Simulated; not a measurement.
# AlH₃+ (doublet): inputs that go wrong at angle H2–Al1–H3 = 167.6°

3 inputs are run for AlH₃+ (doublet) as typed; the log has to tell whether the result can be used and what must change.

Computed with an electronic-structure code, Gaussian basis. Level: the settings change from run to run.

11 further runs of the same task are left out: 4 for a known fault of the program, 5 that didn't finish, 2 set aside as unsound or not needed.

## Step 1: The geometry

The geometry derives from a PBE0/def2-TZVP stationary point (not a proven minimum). One angle is set to the value named; bond lengths are kept.

4 atoms, charge 1, spin multiplicity 2.

Atoms are counted from 1 here; the program's logs count them from 0.

Bond lengths: Al1–H2 1.560 Å, Al1–H3 1.560 Å. Angles: H2–Al1–H3 167.6°.

## Step 2: Input 1

in.yaml reads:

```yaml
crystal:
  periodic: [false, false, false]
  atoms:
    - {symbol: Al, position_ang: [0.000000, 0.057143, 0.000000]}
    - {symbol: H, position_ang: [0.000000, 0.226182, -1.551198]}
    - {symbol: H, position_ang: [0.000000, 0.226189, 1.551197]}
    - {symbol: H, position_ang: [0.000000, -1.982029, 0.000004]}
basis:
  gaussian: {orbitals: def2-mTZVP}
total_charge: 1
magnetization: {spin_polarized: false, initial_magnetization: 1}
correlation: {method: sc_nevpt2, electrons: outside_noble_gas, active_space: {window: {electrons: 5, orbitals: 3}}}
output: {forces: true}
```

Command:

```
> dft run in.yaml --threads 1 --pin off --events-out ev --progress --plain --max-ram 2393MiB
```

Standard output:

```text
Functional definition: HF
  name "HF"
  cite "Fock, Z. Phys. 61, 126 (1930) doi:10.1007/BF01340294"
  parent pbe
  exchange = exact_x
  correlation = 0
303 factors; integrals over basis functions are off by at most 6.5e-4 eV
mean field evaluation 1: about -6618.9373 eV, gradient 8.6e0 eV
mean field evaluation 2: about -6618.9375 eV, gradient 8.6e0 eV
mean field evaluation 4: about -6619.9288 eV, gradient 7.0e-1 eV
mean field evaluation 8: about -6619.9313 eV, gradient 3.5e-4 eV
mean field -6619.93127165 eV, -243.2779870826 hartree, gradient 1.5e-6 eV, S^2 0.750000; 0 other end points of the search recorded, 0 dependent functions left out
reference -6619.93127165 eV, -243.2779870826 hartree; 8, 7 occupied and 23, 24 virtual orbitals, 303 factors
state -6619.93127165 eV, -243.2779870826 hartree
state -6619.93127165 eV, -243.2779870826 hartree; corrected -6620.76702034 eV, -243.3087002806 hartree
the calculation of the forces begins
Error: an active orbital is full or empty, and SC-NEVPT2 has no forces then: leave it out of the active space
```

Wall time 0.3 s (1 thread of Arm Neoverse N1, shared host).

**Diagnosis.** The run stopped with an error. It says: «an active orbital is full or empty, and SC-NEVPT2 has no forces then: leave it out of the active space». Cure: drop the forces, or choose an active space whose orbitals are all partly filled.

## Step 3: Input 2

in.yaml reads:

```yaml
crystal:
  periodic: [false, false, false]
  atoms:
    - {symbol: Al, position_ang: [0.000000, 0.057143, 0.000000]}
    - {symbol: H, position_ang: [0.000000, 0.226182, -1.551198]}
    - {symbol: H, position_ang: [0.000000, 0.226189, 1.551197]}
    - {symbol: H, position_ang: [0.000000, -1.982029, 0.000004]}
basis:
  gaussian: {orbitals: def2-SVP}
total_charge: 1
magnetization: {spin_polarized: false, initial_magnetization: 1}
correlation: {active_space: {window: {electrons: 3, orbitals: 3}, states: [{multiplicity: 2, irrep: T2g, weights: [1]}]}}
```

Same command.

Standard output:

```text
Functional definition: HF
  name "HF"
  cite "Fock, Z. Phys. 61, 126 (1930) doi:10.1007/BF01340294"
  parent pbe
  exchange = exact_x
  correlation = 0
the irreps are read with x along [1.000, 0.000, 0.000], y along [-0.000, 0.000, 1.000] and z along [-0.000, -1.000, 0.000] of the geometry given
535 factors; integrals over basis functions are off by at most 1.6e-7 eV
mean field evaluation 1: about -6616.9039 eV, gradient 8.2e0 eV
mean field evaluation 2: about -6616.9055 eV, gradient 8.2e0 eV
mean field evaluation 4: about -6617.8296 eV, gradient 6.2e-1 eV
mean field evaluation 8: about -6617.8322 eV, gradient 3.3e-4 eV
mean field -6617.83217077 eV, -243.2008465481 hartree, gradient 2.8e-6 eV, S^2 0.750000; 0 other end points of the search recorded, 0 dependent functions left out
reference -6617.83217077 eV, -243.2008465481 hartree; 8, 7 occupied and 25, 26 virtual orbitals, 535 factors
Error: the irrep T2g is not accepted for these orbitals, which take A1, B1, B2, A2, or 1 to 4
```

It took 0.24 s on 1 thread of Arm Neoverse N1, shared host.

**Diagnosis.** The run stopped with an error. The symmetry label isn't in the molecule's group. To mend it, name an irrep that the log lists.

## Step 4: Input 3

in.yaml reads:

```yaml
crystal:
  periodic: [false, false, false]
  atoms:
    - {symbol: Al, position_ang: [0.300000, 0.526182, -1.501198]}
    - {symbol: H, position_ang: [0.000000, 0.226182, -1.551198]}
    - {symbol: H, position_ang: [0.000000, 0.226189, 1.551197]}
    - {symbol: H, position_ang: [0.000000, -1.982029, 0.000004]}
basis:
  gaussian: {orbitals: aug-cc-pVDZ}
total_charge: 1
magnetization: {spin_polarized: true, initial_magnetization: 1}
correlation: {method: mp2, electrons: outside_noble_gas}
output: {forces: true}
```

The command is unchanged.

Standard output, cut to the lines that bear on the results:

```text
Functional definition: HF
  name "HF"
  cite "Fock, Z. Phys. 61, 126 (1930) doi:10.1007/BF01340294"
  parent pbe
[...]
522 factors; integrals over basis functions are off by at most 7.0e-4 eV
[...]
mean field -6538.88100142 eV, -240.2994445895 hartree, gradient 2.7e-6 eV, S^2 1.739043; 12 other end points of the search recorded, 0 dependent functions left out
5 core orbitals not correlated: weight in the atoms' cores, before any rotation towards them, 0.997 or more for the frozen orbitals, at most 0.000 for the correlated occupied ones
reference -6538.88100142 eV, -240.2994445895 hartree; 3, 2 occupied and 46, 47 virtual orbitals, 522 factors
second order -0.94089349 eV of doubles, -0.00000000 eV of singles
[...]
Total energy: -6539.82189491 eV, -240.3340217875 hartree
Atom 0 at     0.300000     0.526182    -1.501198 Å, force   267.546893   267.459436    44.715006 eV/Å
Atom 1 at     0.000000     0.226182    -1.551198 Å, force  -267.564811  -267.501540   -44.581191 eV/Å
Atom 2 at     0.000000     0.226189     1.551197 Å, force     0.006036    -0.048699    -0.157255 eV/Å
Atom 3 at     0.000000    -1.982029     0.000004 Å, force     0.011882     0.090803     0.023440 eV/Å
Dipole moment:     0.016730     0.073967    -0.088625 e Å
```

It took 2.7 s on 1 thread of Arm Neoverse N1, shared host.

Diagnosis: The run converged, which proves nothing about the input. One atom lies on top of another. The shortest distance is 0.43 Å, against 1.56 Å in the geometry of step 1. Its energy belongs to another geometry. Fix: restore its position.

## Step 5: How the runs ended

| input | level | ended | cause | time |
| --- | --- | --- | --- | --- |
| 1 | NEVPT2(5,3)/def2-mTZVP | stopped by an error | an active orbital is full or empty, and SC-NEVPT2 has no forces then: leave it out of the active space | 0.3 s |
| 2 | CASSCF(3,3)/def2-SVP | stopped by an error | the symmetry label isn't in the molecule's group | 0.24 s |
| 3 | MP2 on UHF/aug-cc-pVDZ | converged | one atom lies on top of another | 2.7 s |

2 stopped by an error, 1 converged. The input that converges on a wrong geometry or spin is the dangerous one: no error points at it, so geometry and ⟨S²⟩ have to be checked.
